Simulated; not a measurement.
Property card for CoCl2

CoCl2:
```
CoCl2
1.0
    1.77425     1.02437     5.98600
   -1.77425     1.02437     5.98600
    0.00000    -2.04873     5.98600
Co Cl
1 2
Direct
  0.00000   0.00000   0.00000
  0.74016   0.74016   0.74016
  0.25984   0.25984   0.25984
```
The run is spin-polarised; directions of the spins, atom by atom: ↑ 0 0.

Space group R-3m (No. 166); conventional cell a = 3.5485 Å, b = 3.5485 Å, c = 17.9580 Å, α = 90.00°, β = 90.00°, γ = 120.00°.

Method: DFT-r²SCAN with PAW potentials. Structure relaxed to zero pressure with the same functional. Other levels are named where they apply.

### Cell and energy

```yaml
volume_per_atom: 21.76 Å³
density: 3.30 g/cm³
Formation energy from the elements (no fitted shifts): -952 meV/atom
```

### Electronic structure

```yaml
band_gap: 1.55 eV (indirect)
valence_band_maximum: at F
conduction_band_minimum: off the standard path, at k = (-0.094, 0.260, -0.427) in fractions of the reciprocal vectors
smallest_direct_gap_on_the_standard_path: 1.61 eV
```

### Magnetism

```yaml
magnetic_order: ferromagnetic
net_moment: 1.00 μB per atom
```

Measured values beside these (the calculation is for a static lattice, so differences also hold thermal and zero-point effects unless the basis says static lattice):

| quantity | measured | r²SCAN | basis and source |
|---|---|---|---|
| ΔH_f (eV/atom) | -1.08 | -0.95 | room temperature; 298 K; as given in Amanda Wang, Ryan Kingsbury, Matthew McDermott et al., Scientific Reports (2021), doi:10.1038/s41598-021-94550-5 |

The first step of the workflow began from a Materials Project structure, measured or hypothetical; the Crystallography Open Database files this formula in space group No. 166, but the cells were not matched. Its standing as an ambient phase is unchecked. The cell was relaxed with r²SCAN under the symmetry of its start; whether a distortion lowers the energy is not shown. Magnetic state: ferromagnetic, the only order run, not a proven ground state. The cell computed holds one magnetic atom, so no antiferromagnetic order was within reach. Other orbital occupations within this spin state were not tried. No Hubbard U is applied. A crystal of weakly bound layers computed without a dispersion correction: the cell and the soft elastic constants depend strongly on that. The references are the lowest solids computed at this level, not always the standard phases (solids in place of the gases).

Potentials: the later of the program's two PAW sets.
